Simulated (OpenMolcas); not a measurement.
# SiO (SMILES O=[Si]): a chain of runs

Aim: the energy (UHF/STO-3G), then the energy (CASSCF(4,4)/STO-3G), then a single-point energy (CASPT2(4,4)/STO-3G), then the energy (SC-NEVPT2(4,4)/STO-3G), then a single-point energy (MRCI(4,4)/STO-3G) of SiO. 

The calculation is run with OpenMolcas 26.06.

3 further runs of the same task are left out: 1 for a known fault of the program, 1 that didn't finish, 1 set aside as unsound or not needed.

**Experimental background.**

The adiabatic ionisation energy of gaseous SiO is estimated as $11.59 \pm 0.01$ eV from 1+1 REMPI of a laser-ablated plume in a Paul trap, allowing for a lowering of the threshold by the trap field of at most about 17 meV [1]. An earlier photoelectron value, quoted in the same work, is $11.61 \pm 0.01$ eV [1]. The two agree within their uncertainties, though the photoelectron value is reported to disagree with an earlier fit to a Rydberg series [1].

The $A\,^1\Pi \leftarrow X\,^1\Sigma^+$ absorption of SiO in solid neon is a vibrational progression that starts at about 235 nm at 6 K [2] and extends to shorter wavelengths. A very weak progression from laser-vaporised $\mathrm{Mg_2SiO_4}$, also in neon, originates at 234 nm at 6.3 K [3]. In the gas, REMPI places the (5,0) band at 213.977 nm and the (6,0) band at 210.47 nm [1]. These are origins and single vibronic bands, not vertical excitation energies.

The Si–O stretching fundamental in solid neon lies at 1228 $\mathrm{cm^{-1}}$ at 6.3 K [3]; a second study, at 6.5 K, finds 1228.5 $\mathrm{cm^{-1}}$ in one experiment and 1228.0 $\mathrm{cm^{-1}}$ in the others [4]. Anharmonicity puts the harmonic wavenumber of the free molecule roughly 12 $\mathrm{cm^{-1}}$ above its fundamental.

Sources

[1] "IP determination and 1+1 REMPI spectrum of SiO at 210-220 nm with implications for SiO$^{+}$ ion trap loading" (2017, arXiv:1710.08905)
[2] "Formation of silicon oxide grains at low temperature" (2013, arXiv:1312.5517)
[3] "Cold condensation of dust in the ISM" (2015, arXiv:1502.00388)
[4] "Separate silicate and carbonaceous solids formed from mixed atomic and molecular species diffusing in neon ice" (2020, arXiv:2002.10728)

The runs below aren't set against these values.

### Step 1. The system as given

The species is SiO (2 atoms), meant as a singlet with charge 0. As SMILES, `O=[Si]`. The O1–Si2 distance was set to 2.263 Å, away from the relaxed value.

Bond lengths: O1–Si2 2.263 Å.

### Step 2. A single-point energy at UHF/STO-3G (run 1)

The input, coord.xyz:

```xyz
2

O     -1.281407     0.463003    -0.648004
Si     0.640700    -0.231500     0.324000
```

The input, step1.input:

```
* OSi Hartree-Fock
>>> EXPORT MOLCAS_PRINT=2
&GATEWAY
BasLib=$CurrDir
Coord=coord.xyz
Basis=STO-3G
Group=NoSym
&SEWARD
&SCF
UHF
Scramble=0.25
PrOrbitals=1 1
```

The basis set STO-3G is read from a file made from the Basis Set Exchange's data (not shown).

Started as:

```sh
$ export MOLCAS_MEM=1860
$ pymolcas step1.input > step1.log
```

Standard output:

```text
--- Start Module: gateway ---
[...]
--- Stop Module: gateway /rc=_RC_ALL_IS_WELL_ ---
--- Start Module: seward ---
[...]
      Basis functions           14
--- Stop Module: seward /rc=_RC_ALL_IS_WELL_ ---
--- Start Module: scf ---
[...]
       Convergence after  50 Iterations
[...]
::    Total SCF energy                               -359.2924909924
[...]
      Total spin, S                                     0.8583032947
[...]
      Total electronic charge=   22.000000
      Total            charge=   -0.000000
[...]
      Dipole Moment (debye):
      Origin of the operator (angstrom)=   -0.0585    0.0211   -0.0296
                   X=  9.1781E-01               Y= -3.3162E-01               Z=  4.6413E-01           Total=  1.0806E+00
      Quadrupole Moment (debye*angstrom):
[...]
--- Stop Module: scf /rc=_RC_ALL_IS_WELL_ ---
[...]
```

Wall time 2.7 s (1 thread of Intel Xeon Platinum 8488C (Sapphire Rapids), shared host); peak memory 0.37 GiB.

### Step 3. A single-point energy at CASSCF(4,4)/STO-3G (run 2)

coord.xyz is that of step 2.

The input, step2.inp:

```
* OSi CASSCF
&GATEWAY
BasLib = $CurrDir
Coord = coord.xyz
Basis = STO-3G
Group = NoSym
&SEWARD
&RASSCF
FileOrb = $CurrDir/step1.UnaOrb
Spin = 1
Nactel = 4 0 0
Inactive = 9
Ras2 = 4
OrbListing = Nothing
OrbAppear = Compact
```

The basis set STO-3G is read from a file made from the Basis Set Exchange's data (not shown).

Started as:

```sh
$ export MOLCAS_MEM=1860
$ pymolcas step2.inp > step2.log
```

Standard output:

```text
--- Start Module: gateway ---
[...]
--- Stop Module: gateway /rc=_RC_ALL_IS_WELL_ ---
--- Start Module: seward ---
[...]
      Basis functions           14
--- Stop Module: seward /rc=_RC_ALL_IS_WELL_ ---
--- Start Module: rasscf ---
[...]
      Number of active orbitals                  4
[...]
      Spin quantum number                      0.0
[...]
      Active orbitals                            4
[...]
      Number of CSFs                            20
[...]
      Number of root(s) required                 1
[...]
      Convergence after  9 iterations
[...]
      printout of CI-coefficients larger than  0.05 for root  1
      energy=    -359.327194
      conf/sym  1111     Coeff  Weight
             1  2200   0.77679 0.60340
             6  2020  -0.50527 0.25529
            10  udud   0.23497 0.05521
            14  0202  -0.21718 0.04717
            20  0022   0.19121 0.03656
      Natural orbitals and occupation numbers for root  1
      sym 1:   1.775015   1.358577   0.641510   0.224898
      ************************************************************************************************************************
      *                                                    Final results                                                     *
[...]
::    RASSCF root number  1 Total energy:   -359.32719386
[...]
      Total electronic charge=   22.000000
      Total            charge=   -0.000000
[...]
      Dipole Moment (debye):
      Origin of the operator (angstrom)=   -0.0585    0.0211   -0.0296
                   X=  1.1270E+00               Y= -4.0719E-01               Z=  5.6992E-01           Total=  1.3269E+00
      Quadrupole Moment (debye*angstrom):
[...]
--- Stop Module: rasscf /rc=_RC_ALL_IS_WELL_ ---
[...]
```

Run time: 1.9 s. Hardware: 1 thread of Intel Xeon Platinum 8488C (Sapphire Rapids), shared host; peak memory 0.37 GiB.

### Step 4. The energy at CASPT2(4,4)/STO-3G (run 3)

coord.xyz is that of step 3.

The input, step3.input:

```
&GATEWAY
BasLib
$CurrDir
Coord
coord.xyz
Basis
STO-3G
Group
NoSym
&SEWARD
&RASSCF
FileOrb
$CurrDir/step2.RasOrb
Spin
1
Nactel
4 0 0
Inactive
9
Ras2
4
OrbListing
Nothing
OrbAppear
Compact
&CASPT2
Imaginary
0.1
Frozen
6
```

The basis set STO-3G is read from a file made from the Basis Set Exchange's data (not shown).

Started as:

```sh
$ export MOLCAS_MEM=1860
$ pymolcas step3.input > step3.log
```

Standard output:

```text
--- Start Module: gateway ---

                                              &GATEWAY

                       available to each process: 1.9 GB of memory, 1 thread

 Basis Set     1 Label: O.STO-3G
 Basis set is read from library:.
 basistype.tbl is not found

 Basis Set     2 Label: SI.STO-3G
 Basis set is read from library:.
 basistype.tbl is not found

++    Symmetry information:
      ---------------------

                    Character Table for C1

                             E
                    a        1  x, y, xy, Rz, z, xz, Ry, yz, Rx, I
--

++    Basis set information:
      ----------------------

      Basis set label: O.STO-3G.........

[... 84 lines left out ...]
      Nuclear repulsion energy =   26.18878889
[... 85 lines left out ...]
      Note: transformation to natural orbitals
[... 4 lines left out ...]
      conf/sym  1111     Coeff  Weight
[... 13 lines left out ...]
++    Final optimization conditions:
[... 16 lines left out ...]
::    RASSCF root number  1 Total energy:   -359.32719386
[... 42 lines left out ...]
      Natural orbitals for root   1 are written to the RASORB.1 file
[... 53 lines left out ...]
      Imaginary shift                            0.10
[... 11 lines left out ...]
++ CASPT2 computation for group   1

********************************************************************************
 Multi-State initialization phase begins for group   1
--------------------------------------------------------------------------------
********************************************************************************
 Compute H0 matrices for state    1
--------------------------------------------------------------------------------
--------------------------------------------------------------------------------
 H0 matrices have been computed.

********************************************************************************
  CASPT2 EQUATION SOLUTION
--------------------------------------------------------------------------------
 Invalid disk address                    -8
 I/O error in DaFile_checkarg
 Unit =                    45

--- Stop Module: caspt2 /rc=-6 ---

.########################.
.# Non-zero return code #.
.########################.

    Timing: Wall=1.61 User=1.10 System=0.42
```

It took 1.9 s on 1 thread of Intel Xeon Platinum 8488C (Sapphire Rapids), shared host; peak memory 0.37 GiB.

The job broke off with an error.

### Step 5. A single-point energy at SC-NEVPT2(4,4)/STO-3G (run 4)

coord.xyz is that of step 4.

The input, step4.inp:

```
&gateway
baslib
$CurrDir
coord
coord.xyz
basis
STO-3G
group
NoSym
&seward
&rasscf
fileorb
$CurrDir/step2.RasOrb
spin
1
nactel
4 0 0
inactive
9
ras2
4
orblisting
Nothing
orbappear
Compact
&caspt2
sc-nevpt2
frozen
6
```

The basis set STO-3G is read from a file made from the Basis Set Exchange's data (not shown).

Started as:

```sh
$ export MOLCAS_MEM=1860
$ pymolcas step4.inp > step4.log
```

Standard output:

```text
--- Start Module: gateway ---
[...]
--- Stop Module: gateway /rc=_RC_ALL_IS_WELL_ ---
[...]
      Basis functions           14
[...]
--- Start Module: rasscf ---
[...]
      Number of active orbitals                  4
[...]
      Spin quantum number                      0.0
[...]
      Active orbitals                            4
[...]
      Number of CSFs                            20
[...]
      Number of root(s) required                 1
[...]
      Convergence after  4 iterations
[...]
      printout of CI-coefficients larger than  0.05 for root  1
      energy=    -359.327194
      conf/sym  1111     Coeff  Weight
             1  2200   0.77679 0.60340
             6  2020  -0.50527 0.25529
            10  udud   0.23497 0.05521
            14  0202  -0.21718 0.04717
            20  0022   0.19121 0.03656
      Natural orbitals and occupation numbers for root  1
      sym 1:   1.775015   1.358577   0.641510   0.224899
      ************************************************************************************************************************
      *                                                    Final results                                                     *
[...]
::    RASSCF root number  1 Total energy:   -359.32719386
[...]
      Total electronic charge=   22.000000
      Total            charge=   -0.000000
[...]
      Dipole Moment (debye):
      Origin of the operator (angstrom)=   -0.0585    0.0211   -0.0296
                   X=  1.1270E+00               Y= -4.0720E-01               Z=  5.6992E-01           Total=  1.3269E+00
      Quadrupole Moment (debye*angstrom):
[...]
--- Stop Module: rasscf /rc=_RC_ALL_IS_WELL_ ---
--- Start Module: caspt2 ---
[...]
 ###    WARNING: User changed nr of frozen orbitals.                         ###
 ###############################################################################
[...]
      E2 (Variational):          -0.0107820904
[...]
      E2 (Variational):          -0.0107028518
      Total energy:            -359.3378967101
[...]
      Reference weight:           0.99230
[...]
::    SC-NEVPT2 Root  1     Total energy:   -359.33789671
[...]
--- Stop Module: caspt2 /rc=_RC_ALL_IS_WELL_ ---
[...]
```

Wall time 1.9 s (1 thread of Intel Xeon Platinum 8488C (Sapphire Rapids), shared host); peak memory 0.37 GiB.

### Step 6. A single-point energy at MRCI(4,4)/STO-3G (run 5)

coord.xyz is that of step 5.

The input, step5.input:

```
>>> EXPORT MOLCAS_PRINT=2

&GATEWAY
 BasLib=$CurrDir
 Coord=coord.xyz
 Basis=STO-3G
 Group=NoSym

&SEWARD

&RASSCF
 FileOrb=$CurrDir/step2.RasOrb
 Spin=1
 Nactel=4 0 0
 Inactive=9
 Ras2=4
 OrbListing=Nothing
 OrbAppear=Compact

&MOTRA
 LumOrb
 Frozen=6

&GUGA
 Electrons=10
 Spin=1
 Inactive=3
 Active=4
 CIAll=1

&MRCI
 SDCI
```

The basis set STO-3G is read from a file made from the Basis Set Exchange's data (not shown).

Started as:

```sh
$ export MOLCAS_MEM=1860
$ pymolcas step5.input > step5.log
```

Standard output:

```text
--- Start Module: gateway ---

                                              &GATEWAY

                       available to each process: 1.9 GB of memory, 1 thread

 Basis Set     1 Label: O.STO-3G
 Basis set is read from library:.
 basistype.tbl is not found

 Basis Set     2 Label: SI.STO-3G
 Basis set is read from library:.
 basistype.tbl is not found

++    Symmetry information:
      ---------------------

                    Character Table for C1

                             E
                    a        1  x, y, xy, Rz, z, xz, Ry, yz, Rx, I
--

++    Basis set information:
      ----------------------

      Basis set label: O.STO-3G.........

[... 173 lines left out ...]
      printout of CI-coefficients larger than  0.05 for root  1
[... 15 lines left out ...]
++    Final optimization conditions:
[... 46 lines left out ...]
      Dipole Moment (debye):
[... 161 lines left out ...]
      Nuclear repulsion energy =   26.18878889
[... 139 lines left out ...]
               FINAL RESULTS FOR STATE NR   1
[... 6 lines left out ...]
               CORRECTED ENERGY:  -359.38372719
[... 75 lines left out ...]
  CI State   1     Total energy:   -359.36270694     QDav:     -0.02102025     QACPF:     -0.01503621
[... 144 lines left out ...]
    PROPERTY :ONEHAM     COMPONENT:   1
     GAUGE ORIGIN:      0.00000000      0.00000000      0.00000000
             ROOT:       1
       ELECTRONIC:   -555.39791177
          NUCLEAR:     26.18878889
            TOTAL:   -529.20912287

    PROPERTY :ONEHAM 0   COMPONENT:   1
     GAUGE ORIGIN:      0.00000000      0.00000000      0.00000000
             ROOT:       1
       ELECTRONIC:   -555.39791177
          NUCLEAR:     26.18878889
            TOTAL:   -529.20912287

    PROPERTY :FCKINT     COMPONENT:   1
     GAUGE ORIGIN:      0.00000000      0.00000000      0.00000000
             ROOT:       1
       ELECTRONIC:   -246.75603280
          NUCLEAR:      0.00000000
            TOTAL:   -246.75603280

--- Stop Module: mrci /rc=_RC_ALL_IS_WELL_ ---

.##################.
.# Happy landing! #.
.##################.

    Timing: Wall=2.20 User=1.48 System=0.62
```

Run time: 2.4 s. Hardware: 1 thread of Intel Xeon Platinum 8488C (Sapphire Rapids), shared host; peak memory 0.37 GiB.

The run stopped without converging.

### Step 7. What came out

| quantity | value |
| --- | --- |
| run 1, UHF/STO-3G: total energy | -359.29249 Eh |
| run 1, UHF/STO-3G: dipole moment | 1.08 D |
| run 1, UHF/STO-3G: HOMO energy | -4.35 eV |
| run 1, UHF/STO-3G: LUMO energy | 6.35 eV |
| run 1, UHF/STO-3G: HOMO–LUMO gap | 10.71 eV |
| run 1, UHF/STO-3G: ⟨S²⟩ | 1.595 |
| run 2, CASSCF(4,4)/STO-3G: total energy | -359.32719 Eh |
| run 2, CASSCF(4,4)/STO-3G: dipole moment (CASSCF density) | 1.33 D |
| run 4, SC-NEVPT2(4,4)/STO-3G: total energy | -359.33790 Eh |
| run 4, SC-NEVPT2(4,4)/STO-3G: dipole moment (CASSCF density) | 1.33 D |
| run 3, CASPT2(4,4)/STO-3G | no result (crashed) |
| run 5, MRCI(4,4)/STO-3G | no result (not converged) |

⟨S²⟩ (run 1, UHF/STO-3G) is 1.59 where a pure singlet has 0.00: the reference is spin-contaminated. 
